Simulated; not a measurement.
**Data sheet: HfO2 (DFT)**

HfO2:
```
HfO2
1.0
    5.11421     0.00000     0.00000
    0.00000     5.18193     0.00000
   -0.87078     0.00000     5.22381
Hf O
4 8
Direct
  0.27620   0.45815   0.70826
  0.72380   0.54185   0.29174
  0.72380   0.95815   0.79174
  0.27620   0.04185   0.20826
  0.44797   0.74233   0.97847
  0.55203   0.25767   0.02153
  0.55203   0.24233   0.52153
  0.44797   0.75767   0.47847
  0.07005   0.33376   0.34403
  0.92995   0.66624   0.65597
  0.92995   0.83376   0.15597
  0.07005   0.16624   0.84403
```

Space group P2_1/c (No. 14); conventional cell a = 5.114 Å, b = 5.182 Å, c = 5.296 Å, α = 90.00°, β = 99.46°, γ = 90.00°.

Method: plane-wave PAW r²SCAN. Structure relaxed to zero pressure with the same functional. Other levels are named where they apply.

Cell and energy:

```yaml
volume_per_atom: 11.54 Å³
density: 10.10 g/cm³
Formation energy from the elements (no fitted shifts): -3.77 eV/atom
```

Electronic structure:

```yaml
band_gap: 4.60 eV (indirect)
valence_band_maximum: at Γ
conduction_band_minimum: at Y2 (k = 0.500, 0.000, 0.000 in fractions of the reciprocal vectors)
smallest_direct_gap_on_the_standard_path: 4.68 eV
electron_effective_mass: 1.0, 1.0, 5.2 mₑ (principal values)
Electron effective mass with spin–orbit coupling: 1.0, 1.1, 5.4 mₑ (principal values)
hole_effective_mass: 2.1, 2.1, 8.0 mₑ (principal values)
Hole effective mass with spin–orbit coupling: 2.1, 2.1, 8.2 mₑ (principal values)
HSE06 gap on the r²SCAN cell: 5.69 eV
Gap with spin–orbit coupling: 4.59 eV
```

Mechanics:

```yaml
Elastic constants (relaxed ions, GPa): C11 = 346, C22 = 430, C33 = 280, C12 = 180, C13 = 96.9, C23 = 173, C44 = 96.3, C55 = 99.7, C66 = 142, C15 = 47.6, C25 = -9.2, C35 = 7.2, C46 = -10.8
mechanical_stability: stable (all eigenvalues of C positive)
hill_bulk_and_shear_moduli: 206 and 103 GPa
Young's modulus: 265 GPa
Poisson's ratio: 0.29
debye_temperature_from_the_elastic_constants: 470 K
```

Dielectric response:

```yaml
Electronic dielectric constant ε∞ (DFPT): 4.62 (xx), 4.64 (yy), 4.37 (zz)
Static dielectric constant ε0 (ions relaxed, cell fixed): 19.9 (xx), 18.4 (yy), 15.0 (zz)
Born charges (a third of the trace): Hf +5.14, O -2.59 to -2.55 e
```

Phonons:

```yaml
Highest zone-centre frequency (without LO–TO term): 95.4 meV
zone_centre_stability: no imaginary mode at Γ
```

Charges:

```yaml
bader_charges: Hf +2.73, O -1.39 to -1.34 e
```

Measured values beside these (the calculation is for a static lattice, so differences also hold thermal and zero-point effects unless the basis says static lattice):

| quantity | measured | r²SCAN | basis and source |
|---|---|---|---|
| gap (eV) | 5.70 | 4.60 (4.59 with spin–orbit coupling); HSE06 5.69 | temperature not stated; as given in Kamal Choudhary, Qin Zhang, Andrew C.E. Reid et al., Scientific Data (2018), arXiv:1804.01032 |

Symmetry was held in the r²SCAN relaxation. No spin polarisation was allowed. The references are the lowest solids computed at this level, not always the standard phases (solids in place of the gases). Spin–orbit coupling is left out wherever it is not named.

Potentials: the earlier of the program's two PAW sets. The files were generated under PBE; for other functionals the program regenerates the frozen cores, and for LDA and PBEsol the local potential too.
